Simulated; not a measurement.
**SiF+ (quintet): one geometry, many settings**

What do other methods and options give for SiF+ (quintet) at this geometry, and how long do they take?

Method: the settings change from run to run; program: unnamed code, Gaussian basis.

21 further runs of the same task are left out: 7 for a known fault of the program, 5 that didn't finish, 9 set aside as unsound or not needed.

### 1 The geometry

The geometry is a PBE0/def2-TZVP stationary point (not a proven minimum) of the parent state, kept for this charge and spin.

2 atoms, charge 1, spin multiplicity 5.

Atoms are counted from 1 here; the program's logs count them from 0.

Bond lengths: Si1–F2 1.555 Å.

### 2 CCSD/cc-pVDZ

in.yaml

```yaml
crystal:
  periodic: [false, false, false]
  atoms:
    - {symbol: Si, position_ang: [0.000000, 0.000000, 0.000000]}
    - {symbol: F, position_ang: [0.000000, 0.000000, 1.554800]}
basis:
  gaussian: {orbitals: cc-pVDZ}
total_charge: 1
magnetization: {spin_polarized: true, initial_magnetization: 4}
hamiltonian: {xc: {name: PBE}}
correlation: {method: ccsd, electrons: outside_noble_gas}
output: {forces: true}
```

The run is started by

```bash
> dft run in.yaml --threads 1 --pin off --events-out ev --progress --plain --max-ram 2393MiB
```

What it wrote, shortened:

```text
Functional definition: PBE
  name "PBE"
  cite "Perdew, Burke & Ernzerhof, Phys. Rev. Lett. 77, 3865 (1996) doi:10.1103/PhysRevLett.77.3865"
  parent pbe
[...]
314 factors; integrals over basis functions are off by at most 8.1e-4 eV
[...]
mean field -10566.68557606 eV, -388.3185325634 hartree, gradient 1.8e-6 eV, S^2 6.001051; 2 other end points of the search recorded, 0 dependent functions left out
6 core orbitals not correlated: weight in the atoms' cores, before any rotation towards them, 1.000 or more for the frozen orbitals, at most 0.000 for the correlated occupied ones
reference -10550.50298427 eV, -387.7238332843 hartree; 7, 3 occupied and 19, 23 virtual orbitals, 314 factors
second order -4.43833431 eV of doubles, -0.21912274 eV of singles
cycle   1  -4.86065610 eV  change   -2.1e-1 eV  update   4.1e-2
[...]
cycle  12  -4.98614577 eV  change    5.6e-7 eV  update   1.0e-6
[...]
Total energy: -10555.48913004 eV, -387.9070707616 hartree
Atom 0 at     0.000000     0.000000     0.000000 Å, force    -0.000000     0.000000   -13.313121 eV/Å
Atom 1 at     0.000000     0.000000     1.554800 Å, force     0.000000    -0.000000    13.313121 eV/Å
Dipole moment:    -0.000000    -0.000000    -0.039312 e Å
```

Run time: 4.6 s. Hardware: 1 thread of Intel Xeon at 2.50GHz, shared host.

From the report: ⟨S²⟩ of the determinant 6.001 (pure quintet: 6.00); correlation -4.9861 eV; T1 0.016; largest double amplitude 0.07. The orbitals are Kohn-Sham ones, so correlation energy and T1 don't compare with those on Hartree-Fock orbitals.

### 3 CCSDT(Q)/B/cc-pVDZ

Edit in.yaml of step 2 so:

```diff
@@ -9,4 +9,3 @@
 magnetization: {spin_polarized: true, initial_magnetization: 4}
-hamiltonian: {xc: {name: PBE}}
-correlation: {method: ccsd, electrons: outside_noble_gas}
-output: {forces: true}
+hamiltonian: {xc: {name: B3LYP}}
+correlation: {method: ccsdt_q_b, electrons: valence}
```

Launched as before.

What it wrote, shortened:

```text
Functional definition: B3LYP
  name "B3LYP"
  cite "Stephens, Devlin, Chabalowski & Frisch, J. Phys. Chem. 98, 11623 (1994) doi:10.1021/j100096a001"
  cite "Becke, Phys. Rev. A 38, 3098 (1988) doi:10.1103/PhysRevA.38.3098"
  cite "Lee, Yang & Parr, Phys. Rev. B 37, 785 (1988) doi:10.1103/PhysRevB.37.785"
  cite "Vosko, Wilk & Nusair, Can. J. Phys. 58, 1200 (1980) doi:10.1139/p80-159"
[...]
548 factors; integrals over basis functions are off by at most 8.9e-8 eV
[...]
mean field -10573.70745226 eV, -388.5765817544 hartree, gradient 5.7e-6 eV, S^2 6.001432; 0 other end points of the search recorded, 0 dependent functions left out
6 core orbitals not correlated: weight in the atoms' cores, before any rotation towards them, 1.000 or more for the frozen orbitals, at most 0.000 for the correlated occupied ones
reference -10550.63414856 eV, -387.7286534829 hartree; 7, 3 occupied and 19, 23 virtual orbitals, 548 factors
second order -4.39523720 eV of doubles, -0.13645249 eV of singles
cycle   1  -4.76581082 eV  change   -2.4e-1 eV  update   4.3e-2
[...]
cycle  17  -4.95309365 eV  change   -5.5e-7 eV  update   4.7e-7
perturbative correction -0.00275584 eV, -0.0001012752 hartree
Total energy: -10555.58999805 eV, -387.9107775923 hartree
```

Run time: 16 s. Hardware: 1 thread of Intel Xeon at 2.50GHz, shared host.

From the report: ⟨S²⟩ of the determinant 6.001 (pure quintet: 6.00); correlation -4.9558 eV; T1 0.011; largest double amplitude 0.07. The orbitals are Kohn-Sham ones, so correlation energy and T1 don't compare with those on Hartree-Fock orbitals.

### 4 CCSDT(Q) on UHF/cc-pVDZ

Edit in.yaml of step 3 so:

```diff
@@ -9,3 +9,3 @@
 magnetization: {spin_polarized: true, initial_magnetization: 4}
-hamiltonian: {xc: {name: B3LYP}}
-correlation: {method: ccsdt_q_b, electrons: valence}
+correlation: {method: ccsdt_q, electrons: valence}
+scf: {lower_state_search: full}
```

The command is unchanged.

What it wrote, shortened:

```text
Functional definition: HF
  name "HF"
  cite "Fock, Z. Phys. 61, 126 (1930) doi:10.1007/BF01340294"
  parent pbe
[...]
548 factors; integrals over basis functions are off by at most 8.9e-8 eV
[...]
mean field -10550.87089076 eV, -387.7373535983 hartree, gradient 4.5e-6 eV, S^2 6.003365; 9 other end points of the search recorded, 0 dependent functions left out
determinant -10550.87089076 eV, -387.7373535983 hartree, with singles and doubles -10555.58349221 eV, -387.9105385074 hartree
determinant -10548.88546487 eV, -387.6643905426 hartree, with singles and doubles -10553.56779673 eV, -387.8364630648 hartree
6 core orbitals not correlated: weight in the atoms' cores, before any rotation towards them, 1.000 or more for the frozen orbitals, at most 0.000 for the correlated occupied ones
reference -10550.87089076 eV, -387.7373535983 hartree; 7, 3 occupied and 19, 23 virtual orbitals, 548 factors
second order -4.27128734 eV of doubles, -0.00000000 eV of singles
cycle   1  -4.58204069 eV  change   -3.1e-1 eV  update   4.2e-2
[...]
cycle  18  -4.77548883 eV  change   -2.8e-7 eV  update   3.1e-7
perturbative correction -0.00233881 eV, -0.0000859497 hartree
Total energy: -10555.64871840 eV, -387.9129355256 hartree
```

Wall time 17 s (1 thread of Intel Xeon at 2.50GHz, shared host).

From the report: ⟨S²⟩ of the determinant 6.003 (pure quintet: 6.00); correlation -4.7778 eV; T1 0.008; largest double amplitude 0.07.

### 5 CISD/def2-SVPD

in.yaml

```yaml
crystal:
  periodic: [false, false, false]
  atoms:
    - {symbol: Si, position_ang: [0.000000, 0.000000, 0.000000]}
    - {symbol: F, position_ang: [0.000000, 0.000000, 1.554800]}
basis:
  gaussian: {orbitals: def2-SVPD}
total_charge: 1
magnetization: {spin_polarized: false, initial_magnetization: 4}
correlation: {active_space: {ras: {orbitals: [3, 4, 34], electrons: 10, max_holes: 2, max_particles: 2}, fixed_orbitals: true}}
scf: {lower_state_search: off}
```

Launched as before.

What it wrote:

```text
Functional definition: HF
  name "HF"
  cite "Fock, Z. Phys. 61, 126 (1930) doi:10.1007/BF01340294"
  parent pbe
  exchange = exact_x
  correlation = 0
these checks for a lower state are left out or cut short: stability, starts, cluster_reference, orbital_swaps, neighbouring_geometries, increment
451 factors; integrals over basis functions are off by at most 9.0e-4 eV
mean field evaluation 1: about -10544.7605 eV, gradient 1.9e1 eV
mean field evaluation 2: about -10544.7624 eV, gradient 1.9e1 eV
mean field evaluation 4: about -10546.1010 eV, gradient 1.5e0 eV
mean field evaluation 8: about -10546.1073 eV, gradient 1.6e-4 eV
mean field -10546.10729412 eV, -387.5622946506 hartree, gradient 7.7e-7 eV, S^2 6.000000; 0 other end points of the search recorded, 0 dependent functions left out
reference -10546.10729412 eV, -387.5622946506 hartree; 13, 9 occupied and 34, 38 virtual orbitals, 451 factors
state -10550.89888621 eV, -387.7383824120 hartree
Total energy: -10550.89888621 eV, -387.7383824120 hartree
Checks for a lower state left out: stability, starts, cluster_reference, orbital_swaps, neighbouring_geometries, increment
```

Wall time 24 s (1 thread of Intel Xeon at 2.50GHz, shared host).

From the report: 70,834 determinants.

### 6 CCSDT(Q)/B on ROHF/def2-SVP

in.yaml

```yaml
crystal:
  periodic: [false, false, false]
  atoms:
    - {symbol: Si, position_ang: [0.000000, 0.000000, 0.000000]}
    - {symbol: F, position_ang: [0.000000, 0.000000, 1.554800]}
basis:
  gaussian: {orbitals: def2-SVP}
total_charge: 1
magnetization: {spin_polarized: false, initial_magnetization: 4}
hamiltonian: {pseudopotentials: {relativity: scalar}}
correlation: {method: ccsdt_q_b, electrons: valence}
output: {forces: true}
```

The command is unchanged.

What it wrote, shortened:

```text
Functional definition: HF
  name "HF"
  cite "Fock, Z. Phys. 61, 126 (1930) doi:10.1007/BF01340294"
  parent pbe
[...]
467 factors; integrals over basis functions are off by at most 1.8e-7 eV
[...]
mean field -10562.96056771 eV, -388.1816410317 hartree, gradient 2.7e-6 eV, S^2 6.000000; 3 other end points of the search recorded, 0 dependent functions left out
determinant -10562.96056771 eV, -388.1816410317 hartree, with singles and doubles -10567.73173605 eV, -388.3569782342 hartree
determinant -10560.95474463 eV, -388.1079283930 hartree, with singles and doubles -10565.70980005 eV, -388.2826734564 hartree
6 core orbitals not correlated: weight in the atoms' cores, before any rotation towards them, 1.000 or more for the frozen orbitals, at most 0.000 for the correlated occupied ones
reference -10562.96056771 eV, -388.1816410317 hartree; 7, 3 occupied and 19, 23 virtual orbitals, 467 factors
second order -4.24080118 eV of doubles, -0.08695578 eV of singles
cycle   1  -4.64303319 eV  change   -3.1e-1 eV  update   4.2e-2
[...]
cycle  17  -4.83465507 eV  change   -5.1e-7 eV  update   4.0e-7
perturbative correction -0.00164397 eV, -0.0000604148 hartree
[...]
Total energy: -10567.79686676 eV, -388.3593717433 hartree
Relativity: scalar
Atom 0 at     0.000000     0.000000     0.000000 Å, force     0.000000    -0.000000   -12.435176 eV/Å
Atom 1 at     0.000000     0.000000     1.554800 Å, force    -0.000000     0.000000    12.435176 eV/Å
Dipole moment:    -0.000000    -0.000000    -0.017037 e Å
```

Run time: 1.8 min. Hardware: 1 thread of Intel Xeon at 2.50GHz, shared host; peak memory 0.46 GiB.

From the report: correlation -4.8363 eV; T1 0.011; largest double amplitude 0.06.

### 7 All runs side by side

Where basis and cores are those of an earlier UCCSDT(Q)/cc-pVDZ run (-10555.6487 eV), and the state is the same kind, the miss against it is given.

| level | correlated | functions | energy (eV) | from UCCSDT(Q) (meV) | time |
| --- | --- | --- | --- | --- | --- |
| CCSD/cc-pVDZ (on PBE orbitals) | outside noble gas | 32 | -10555.4891 | 159.6 | 4.6 s |
| CCSDT(Q)/B/cc-pVDZ (on B3LYP orbitals) | valence | 32 | -10555.5900 | 58.7 | 16 s |
| CCSDT(Q) on UHF/cc-pVDZ | valence | 32 | -10555.6487 | 0.0 | 17 s |
| CISD/def2-SVPD | outside noble gas | 47 | -10550.8989 |  | 24 s |
| CCSDT(Q)/B on ROHF/def2-SVP (relativity set) | valence | 32 | -10567.7969 |  | 1.8 min |

### 8 Outcome

```
quantity                                                  value
    runs                                                      5
quickest                  CCSD/cc-pVDZ (on PBE orbitals), 4.6 s
 slowest  CCSDT(Q)/B on ROHF/def2-SVP (relativity set), 1.8 min
```

What this shows: Total energies in different bases, with other cores or another treatment of relativity can't be set against each other. CCSDT(Q)/B on ROHF/def2-SVP (relativity set) took 24 times as long as CCSD/cc-pVDZ (on PBE orbitals); the jobs differ in more than the method. Among the correlated runs with a miss given, it spans +0 to +160 meV. Cores frozen from Kohn-Sham orbitals shift the total energy.
